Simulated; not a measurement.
Y (hcp (Mg type)): measured values beside static-lattice DFT from the program (plane waves, PAW), each functional on its own relaxed cell.

Basis and source of the measured values:
- V: static lattice; 0 K; as given in K. Lejaeghere, V. Van Speybroeck, G. Van Oost et al., Critical reviews in solid state and materials sciences (2013), arXiv:1204.2733
- B₀: static lattice; 0 K; zero-point energy and finite temperature contributions removed; as given in Vázquez-Parga, Fernández-Martínez, Viñes, J. Chem. Theory Comput. (2023), doi:10.1021/acs.jctc.3c00612

| quantity | measured | PBE |
|---|---|---|
| V (Å³/atom) | 32.95 | ___ |
| B₀ (GPa) | 41.7 | ___ |

**Question.** What belongs in the gaps?

**Answer.** 
- V (Å³/atom), PBE: 32.91
- B₀ (GPa), PBE: 40.8

Errors where the measurement is reduced to the static lattice: V: PBE -0.1 %; B₀: PBE -2.3 %.

Began spin-polarised and lost the moments: Y, hcp (Mg type). The cell was relaxed under the symmetry of its start. Scalar-relativistic: spin–orbit coupling is off unless named, which matters more the heavier the elements.

Potentials: the earlier of the program's two PAW sets.

The program is a plane-wave DFT code.
